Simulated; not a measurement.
# C₅H₉N: single points with varied inputs

Aim: run C₅H₉N under a spread of inputs, and see what each costs and gives.

Computed with an electronic-structure code, Gaussian basis. Level: the settings change from run to run.

## Step 1: The relaxed structure

The geometry comes from an earlier relaxation with PBE0-D4 in a triple-zeta def2 set; it is a stationary point, not always the lowest conformer.

SMILES `CCC(C)C#N`, 15 atoms, charge 0, spin multiplicity 1.

Atoms are counted from 1 here; the program's logs count them from 0.

Bond lengths: C1–C2 1.517 Å, C1–H7 1.092 Å, C1–H8 1.092 Å, C1–H9 1.093 Å, C2–C3 1.532 Å, C2–H10 1.095 Å, C2–H11 1.094 Å, C3–C4 1.527 Å, C3–C5 1.460 Å, C3–H12 1.097 Å, C4–H13 1.091 Å, C4–H14 1.092 Å, C4–H15 1.092 Å, C5–N6 1.150 Å. Angles: C2–C1–H7 110.9°, C2–C1–H8 111.2°, C2–C1–H9 111.2°, H7–C1–H8 107.8°, H7–C1–H9 107.7°, H8–C1–H9 107.8°, C1–C2–C3 113.7°, C1–C2–H10 110.3°, C1–C2–H11 110.3°, C3–C2–H10 108.5°, C3–C2–H11 107.1°, H10–C2–H11 106.6°, C2–C3–C4 112.3°, C2–C3–C5 110.5°, C2–C3–H12 108.3°, C4–C3–C5 110.3°, C4–C3–H12 109.0°, C5–C3–H12 106.3° and more.

Geometry (Å):

```xyz
15

C    -1.5830   -0.6301    1.0137
C    -0.6774   -0.5448   -0.2001
C     0.6452    0.1815    0.0674
C     1.5673    0.1738   -1.1497
C     0.3954    1.5524    0.5040
N     0.1886    2.6352    0.8315
H    -2.5053   -1.1626    0.7742
H    -1.8548    0.3643    1.3752
H    -1.0948   -1.1625    1.8346
H    -1.1920   -0.0384   -1.0228
H    -0.4275   -1.5486   -0.5577
H     1.1518   -0.3200    0.9013
H     2.5072    0.6857   -0.9401
H     1.0900    0.6704   -1.9967
H     1.7892   -0.8563   -1.4349
```

## Step 2: wB97X-V/cc-pVDZ

Options: multiplicity 3, finite nuclei, a point charge of 2.00 e beside it.

in.yaml reads:

```yaml
crystal:
  periodic: [false, false, false]
  atoms:
    - {symbol: C, position_ang: [-1.582997, -0.630118, 1.013730]}
    - {symbol: C, position_ang: [-0.677415, -0.544823, -0.200113]}
    - {symbol: C, position_ang: [0.645217, 0.181460, 0.067434]}
    - {symbol: C, position_ang: [1.567322, 0.173831, -1.149746]}
    - {symbol: C, position_ang: [0.395383, 1.552358, 0.504050]}
    - {symbol: N, position_ang: [0.188579, 2.635206, 0.831535]}
    - {symbol: H, position_ang: [-2.505269, -1.162559, 0.774214]}
    - {symbol: H, position_ang: [-1.854825, 0.364333, 1.375196]}
    - {symbol: H, position_ang: [-1.094762, -1.162506, 1.834615]}
    - {symbol: H, position_ang: [-1.191999, -0.038398, -1.022784]}
    - {symbol: H, position_ang: [-0.427486, -1.548558, -0.557704]}
    - {symbol: H, position_ang: [1.151807, -0.320009, 0.901329]}
    - {symbol: H, position_ang: [2.507226, 0.685682, -0.940071]}
    - {symbol: H, position_ang: [1.089997, 0.670361, -1.996749]}
    - {symbol: H, position_ang: [1.789240, -0.856258, -1.434947]}
basis:
  gaussian: {orbitals: cc-pVDZ, nuclear_model: gaussian, point_charges: [{charge: 2.00, position_ang: [6.744, 0.114, 0.045]}]}
magnetization: {spin_polarized: true, initial_magnetization: 2}
hamiltonian: {xc: {name: wB97X-V}}
output: {forces: true}
```

On the command line:

```sh
$ dft run in.yaml --threads 2 --pin off --events-out ev --progress --plain --max-ram 32768MiB --backend cpu
```

Output, shortened:

```text
Functional definition: wB97X-V
  name "wB97X-V"
  cite "Mardirossian & Head-Gordon, Phys. Chem. Chem. Phys. 16, 9904 (2014) doi:10.1039/C3CP54374A"
  cite "Becke, J. Chem. Phys. 107, 8554 (1997) doi:10.1063/1.475007"
  cite "Vydrov & Van Voorhis, J. Chem. Phys. 133, 244103 (2010) doi:10.1063/1.3521275"
[...]
      + integral(e_c_pw_opposite_spin*poly(b97_u_opposite, cos0, cos1)) + vv10(b, c)
1181 factors; integrals over basis functions are off by at most 1.1e-3 eV
405 factors; integrals over basis functions are off by at most 4.6e-6 eV
[...]
mean field -6813.19983856 eV, -250.3804759142 hartree, gradient 8.7e-8 eV, S^2 2.005171; 6 other end points of the search recorded, 0 dependent functions left out
[...]
reference -6813.19983701 eV, -250.3804758573 hartree; 24, 22 occupied and 105, 107 virtual orbitals, 1181 factors
Total energy: -6813.19983701 eV, -250.3804758573 hartree
Atom 0 at    -1.582997    -0.630118     1.013730 Å, force     0.091311     0.014743    -0.031867 eV/Å
Atom 1 at    -0.677415    -0.544823    -0.200113 Å, force     0.021210    -0.062148     0.063187 eV/Å
Atom 2 at     0.645217     0.181460     0.067434 Å, force    -0.535357     1.418226     0.147191 eV/Å
Atom 3 at     1.567322     0.173831    -1.149746 Å, force    -0.085863    -0.313407    -0.060426 eV/Å
Atom 4 at     0.395383     1.552358     0.504050 Å, force     2.803769   -16.286916    -5.389393 eV/Å
Atom 5 at     0.188579     2.635206     0.831535 Å, force    -2.948500    16.251000     5.128784 eV/Å
Atom 6 at    -2.505269    -1.162559     0.774214 Å, force    -0.257421    -0.138912    -0.076021 eV/Å
Atom 7 at    -1.854825     0.364333     1.375196 Å, force    -0.129304     0.323376     0.109030 eV/Å
Atom 8 at    -1.094762    -1.162506     1.834615 Å, force     0.150050    -0.179826     0.262241 eV/Å
Atom 9 at    -1.191999    -0.038398    -1.022784 Å, force    -0.115871     0.165013    -0.253164 eV/Å
Atom 10 at    -0.427486    -1.548558    -0.557704 Å, force     0.079762    -0.344270    -0.096751 eV/Å
Atom 11 at     1.151807    -0.320009     0.901329 Å, force     0.504978    -0.921463     0.487623 eV/Å
Atom 12 at     2.507226     0.685682    -0.940071 Å, force     0.479167     0.347874     0.108604 eV/Å
Atom 13 at     1.089997     0.670361    -1.996749 Å, force    -0.112984     0.160766    -0.244858 eV/Å
Atom 14 at     1.789240    -0.856258    -1.434947 Å, force     0.111416    -0.469736    -0.148697 eV/Å
Dipole moment:    -0.332652    -0.541107    -0.160440 e Å
```

Run time: 90 s. Hardware: 2 threads of AMD EPYC 7R13, shared host; peak memory 0.69 GiB.

Largest force 17.383 eV/Å, dipole 3.15 D, ⟨S²⟩ 2.005.

## Step 3: PBEsol/def2-TZVPD

Options: multiplicity 3, D3(BJ) with three-body dispersion.

in.yaml, as its differences from that of step 2:

```diff
@@ -19,5 +19,5 @@
 basis:
-  gaussian: {orbitals: cc-pVDZ, nuclear_model: gaussian, point_charges: [{charge: 2.00, position_ang: [6.744, 0.114, 0.045]}]}
+  gaussian: {orbitals: def2-TZVPD}
 magnetization: {spin_polarized: true, initial_magnetization: 2}
-hamiltonian: {xc: {name: wB97X-V}}
+hamiltonian: {xc: {name: PBEsol}, dispersion: d3bjatm}
 output: {forces: true}
```

On the command line:

```sh
$ dft run in.yaml --threads 2 --pin off --events-out ev --progress --plain --max-ram 32768MiB --backend cuda --devices 0, --max-vram 18GiB
```

Output, shortened:

```text
Functional definition: PBEsol
  name "PBEsol"
  cite "Perdew et al., Phys. Rev. Lett. 100, 136406 (2008) doi:10.1103/PhysRevLett.100.136406"
  cite "Perdew, Burke & Ernzerhof, Phys. Rev. Lett. 77, 3865 (1996) doi:10.1103/PhysRevLett.77.3865"
  parent pbesol
[...]
1508 factors; their error is unknown
[...]
mean field -6779.24485665 eV, -249.1326533447 hartree, gradient 7.9e-6 eV, S^2 2.003877; 10 other end points of the search recorded, 0 dependent functions left out
[...]
reference -6779.24492651 eV, -249.1326559120 hartree; 24, 22 occupied and 279, 281 virtual orbitals, 1508 factors
Total energy: -6779.36880921 eV, -249.1372085173 hartree
Atom 0 at    -1.582997    -0.630118     1.013730 Å, force     0.236291     0.031912    -0.296568 eV/Å
Atom 1 at    -0.677415    -0.544823    -0.200113 Å, force    -0.338748    -0.307143     0.675962 eV/Å
[...]
Atom 5 at     0.188579     2.635206     0.831535 Å, force    -2.145882    12.704362     4.381289 eV/Å
Atom 6 at    -2.505269    -1.162559     0.774214 Å, force    -0.306454    -0.161255    -0.051638 eV/Å
Atom 7 at    -1.854825     0.364333     1.375196 Å, force    -0.121269     0.354081     0.078441 eV/Å
Atom 8 at    -1.094762    -1.162506     1.834615 Å, force     0.174478    -0.208850     0.221817 eV/Å
Atom 9 at    -1.191999    -0.038398    -1.022784 Å, force    -0.010503     0.327364    -0.230931 eV/Å
Atom 10 at    -0.427486    -1.548558    -0.557704 Å, force     0.248971    -0.480870    -0.014568 eV/Å
Atom 11 at     1.151807    -0.320009     0.901329 Å, force     0.664003    -1.419369     0.913395 eV/Å
Atom 12 at     2.507226     0.685682    -0.940071 Å, force     0.326945     0.154598     0.023616 eV/Å
Atom 13 at     1.089997     0.670361    -1.996749 Å, force    -0.243458     0.221848    -0.179287 eV/Å
Atom 14 at     1.789240    -0.856258    -1.434947 Å, force     0.118669    -0.436347     0.007338 eV/Å
Dipole moment:     0.002327    -0.492643    -0.233699 e Å
```

Run time: 29 s. Hardware: 1 × H100 (card shared with other runs) with 2 threads of AMD EPYC 7R13, shared host; peak host memory 1 GiB.

Largest force 14.887 eV/Å, dipole 2.62 D, ⟨S²⟩ 2.004.

## Step 4: B3LYP5/aug-cc-pVDZ

Options: a point charge of 2.00 e beside it.

in.yaml, as its differences from that of step 3:

```diff
@@ -19,5 +19,3 @@
 basis:
-  gaussian: {orbitals: def2-TZVPD}
-magnetization: {spin_polarized: true, initial_magnetization: 2}
-hamiltonian: {xc: {name: PBEsol}, dispersion: d3bjatm}
-output: {forces: true}
+  gaussian: {orbitals: aug-cc-pVDZ, point_charges: [{charge: 2.00, position_ang: [6.844, 0.864, -0.839]}]}
+hamiltonian: {xc: {name: B3LYP5}}
```

On the command line:

```sh
$ dft run in.yaml --threads 2 --pin off --events-out ev --progress --plain --max-ram 32768MiB --backend cpu
```

Output, shortened:

```text
Functional definition: B3LYP5
  name "B3LYP5"
  cite "Stephens, Devlin, Chabalowski & Frisch, J. Phys. Chem. 98, 11623 (1994) doi:10.1021/j100096a001"
  cite "Becke, Phys. Rev. A 38, 3098 (1988) doi:10.1103/PhysRevA.38.3098"
  cite "Lee, Yang & Parr, Phys. Rev. B 37, 785 (1988) doi:10.1103/PhysRevB.37.785"
  cite "Vosko, Wilk & Nusair, Can. J. Phys. 58, 1200 (1980) doi:10.1139/p80-159"
[...]
1966 factors; their error is unknown
[...]
mean field -6817.94147310 eV, -250.5547277698 hartree, gradient 5.9e-5 eV, S^2 0.000000; 0 other end points of the search recorded, 0 dependent functions left out
reference -6817.94185436 eV, -250.5547417806 hartree; 23, 23 occupied and 196, 196 virtual orbitals, 1966 factors
Total energy: -6817.94185436 eV, -250.5547417806 hartree
```

Wall time 6.5 s (2 threads of AMD EPYC 7R13, shared host); peak memory 0.5 GiB.

## Step 5: BHLYP/def2-TZVPP

Options: atoms shaken by 0.08 Å, D3(BJ) dispersion.

in.yaml reads:

```yaml
crystal:
  periodic: [false, false, false]
  atoms:
    - {symbol: C, position_ang: [-1.508019, -0.578796, 1.018310]}
    - {symbol: C, position_ang: [-0.654601, -0.617162, -0.192206]}
    - {symbol: C, position_ang: [0.705544, 0.328751, 0.187009]}
    - {symbol: C, position_ang: [1.623497, 0.136363, -1.179350]}
    - {symbol: C, position_ang: [0.488070, 1.462291, 0.567198]}
    - {symbol: N, position_ang: [0.206761, 2.758161, 0.860486]}
    - {symbol: H, position_ang: [-2.661993, -1.003873, 0.655438]}
    - {symbol: H, position_ang: [-1.777582, 0.311544, 1.359870]}
    - {symbol: H, position_ang: [-1.117360, -1.193736, 1.845807]}
    - {symbol: H, position_ang: [-1.084232, -0.138899, -1.017541]}
    - {symbol: H, position_ang: [-0.306804, -1.606429, -0.575226]}
    - {symbol: H, position_ang: [1.170192, -0.226193, 0.820670]}
    - {symbol: H, position_ang: [2.531785, 0.741908, -0.876594]}
    - {symbol: H, position_ang: [1.306490, 0.660002, -1.980477]}
    - {symbol: H, position_ang: [1.677897, -0.884898, -1.464665]}
basis:
  gaussian: {orbitals: def2-TZVPP}
hamiltonian: {xc: {name: BHLYP}, dispersion: d3bj}
output: {forces: true}
```

On the command line:

```sh
$ dft run in.yaml --threads 2 --pin off --events-out ev --progress --plain --max-ram 32768MiB --backend cuda --devices 0, --max-vram 18GiB
```

Output, shortened:

```text
Functional definition: BHLYP
  name "BHLYP"
  cite "Becke, J. Chem. Phys. 98, 1372 (1993) doi:10.1063/1.464304"
  cite "Becke, Phys. Rev. A 38, 3098 (1988) doi:10.1103/PhysRevA.38.3098"
  cite "Lee, Yang & Parr, Phys. Rev. B 37, 785 (1988) doi:10.1103/PhysRevB.37.785"
[...]
1805 factors; their error is unknown
[...]
mean field -6814.51259401 eV, -250.4287187873 hartree, gradient 4.5e-5 eV, S^2 0.000000; 0 other end points of the search recorded, 0 dependent functions left out
[...]
reference -6814.51279717 eV, -250.4287262531 hartree; 23, 23 occupied and 289, 289 virtual orbitals, 1805 factors
Total energy: -6814.92503519 eV, -250.4438757212 hartree
Atom 0 at    -1.508019    -0.578796     1.018310 Å, force    -3.439227    -5.949631    -1.939156 eV/Å
Atom 1 at    -0.654601    -0.617162    -0.192206 Å, force     2.361367     1.056043     1.111537 eV/Å
[...]
Atom 5 at     0.206761     2.758161     0.860486 Å, force     2.994262   -13.765334    -2.935097 eV/Å
Atom 6 at    -2.661993    -1.003873     0.655438 Å, force     3.343429     0.680853     1.373479 eV/Å
Atom 7 at    -1.777582     0.311544     1.359870 Å, force    -0.414844     3.948433     1.175326 eV/Å
Atom 8 at    -1.117360    -1.193736     1.845807 Å, force    -0.426353     0.262214    -0.575257 eV/Å
Atom 9 at    -1.084232    -0.138899    -1.017541 Å, force    -0.709736     0.752789    -0.922958 eV/Å
Atom 10 at    -0.306804    -1.606429    -0.575226 Å, force    -0.234268     0.905120     0.997988 eV/Å
Atom 11 at     1.170192    -0.226193     0.820670 Å, force     2.926000    -3.349342     4.172358 eV/Å
Atom 12 at     2.531785     0.741908    -0.876594 Å, force    -0.394754    -1.825389    -0.692226 eV/Å
Atom 13 at     1.306490     0.660002    -1.980477 Å, force    -1.828113     1.679024    -2.265676 eV/Å
Atom 14 at     1.677897    -0.884898    -1.464665 Å, force     0.672189    -0.601801     0.421941 eV/Å
Dipole moment:     0.119139    -0.949130    -0.345749 e Å
```

It took 22 s on 1 × H100 (card shared with other runs) with 2 threads of AMD EPYC 7R13, shared host; peak host memory 0.88 GiB.

Largest force 27.924 eV/Å, dipole 4.89 D.

(Part 1 of 2 ends here.)
